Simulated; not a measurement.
**CN (doublet): relaxing a cheap start**

Where does this start of CN (doublet) end when it is relaxed?

Computed with an electronic-structure code, Gaussian basis. Level: UKS PBE0/def2-SVP.

## 1. The starting structure

2 atoms, charge 0, spin multiplicity 2.

Atoms are counted from 1 here; the program's logs count them from 0.

Bond lengths: C1–N2 1.174 Å.

Geometry (Å):

```
C     1.2449   -1.6000    0.7244
N     1.5759   -2.7226    0.8226
```

The start is a generated structure. Sticks and bond lists go by distance. 

## 2. The run

File in.yaml:

```yaml
crystal:
  periodic: [false, false, false]
  atoms:
    - {symbol: C, position_ang: [1.244900, -1.600000, 0.724400]}
    - {symbol: N, position_ang: [1.575900, -2.722600, 0.822600]}
basis:
  gaussian: {orbitals: def2-SVP}
magnetization: {spin_polarized: true, initial_magnetization: 1}
hamiltonian: {xc: pbe0}
relax: {f_tol: 0.01, max_steps: 150}
```

Run with:

```console
> dft run in.yaml --threads 1 --pin off --events-out ev --progress --plain --max-ram 16896MiB --backend cuda --devices 0, --max-vram 18GiB
```

Log (excerpt; [...] marks lines left out):

```text
Functional definition: PBE0
  name "PBE0"
  cite "Adamo & Barone, J. Chem. Phys. 110, 6158 (1999) doi:10.1063/1.478522"
  cite "Perdew, Burke & Ernzerhof, Phys. Rev. Lett. 77, 3865 (1996) doi:10.1103/PhysRevLett.77.3865"
  parent pbe
[...]
323 factors; integrals over basis functions are off by at most 2.4e-4 eV
[...]
mean field -2517.75023636 eV, -92.5256145937 hartree, gradient 1.6e-5 eV, S^2 0.764888; 1 other end points of the search recorded, 0 dependent functions left out
[...]
reference -2517.75024795 eV, -92.5256150198 hartree; 7, 6 occupied and 21, 22 virtual orbitals, 323 factors
relax step   1: F+E_penalty+E_count = -2517.75023636 eV  Δ(F+E_penalty+E_count) = +0.000e0 eV  max|allowed force component| = 8.042e-1 eV/Å  Δτ_max = 0.0000 Å  (42 SCF iters, accepted)
[...]
relax step   2: F+E_penalty+E_count = -2517.75336726 eV  Δ(F+E_penalty+E_count) = -3.131e-3 eV  max|allowed force component| = 2.480e-2 eV/Å  Δτ_max = 0.0038 Å  (32 SCF iters, accepted)
[...]
relax step   3: F+E_penalty+E_count = -2517.75337014 eV  Δ(F+E_penalty+E_count) = -2.881e-6 eV  max|allowed force component| = 3.905e-4 eV/Å  Δτ_max = 0.0001 Å  (24 SCF iters, accepted)
323 factors; integrals over basis functions are off by at most 2.2e-4 eV
[...]
mean field -2517.75337014 eV, -92.5257297580 hartree, gradient 1.1e-5 eV, S^2 0.764617; 2 other end points of the search recorded, 0 dependent functions left out
[...]
reference -2517.75338176 eV, -92.5257301852 hartree; 7, 6 occupied and 21, 22 virtual orbitals, 323 factors
Total energy: -2517.75338176 eV, -92.5257301852 hartree
Atom 0 at     1.245941    -1.603530     0.724709 Å, force     0.000115    -0.000390     0.000034 eV/Å
Atom 1 at     1.574859    -2.719070     0.822291 Å, force    -0.000115     0.000390    -0.000034 eV/Å
Dipole moment:    -0.085152     0.288796    -0.025263 e Å
```

Wall time 7.5 s (1 × NVIDIA H100 80GB HBM3 with 1 thread of AMD EPYC 7R13 (Zen 3), shared host); peak host memory 1.6 GiB.

Energy and force along the way:

| step | energy from step 1 (eV) | largest force component (eV/Å) |
| --- | --- | --- |
| 1 | 0.0000 | 0.8042 |
| 2 | -0.0031 | 0.0248 |
| 3 | -0.0031 | 0.0004 |

The bond:

| bond | before (Å) | after (Å) | change (Å) |
| --- | --- | --- | --- |
| C1–N2 | 1.174 | 1.167 | -0.007 |

Mulliken charges at the end point, from the report:

| atom | value (e) |
| --- | --- |
| C1 | 0.06 |
| N2 | -0.06 |

At the end: Bond lengths: C1–N2 1.167 Å.

## 3. Outcome

| quantity | value |
| --- | --- |
| steps | 3 |
| energy gained | 0.003 eV |
| shift from the start (rms) | 0.004 Å |
| total energy | -2517.7534 eV |
| dipole moment | 1.45 D |
| ⟨S²⟩ | 0.765 |

What this shows: The bonds of the start are those of the end. C1–N2 went from 1.174 to 1.167 Å. No vibrations were run, so this is a stationary point, not a proven minimum, and this spin need not be the ground state's.
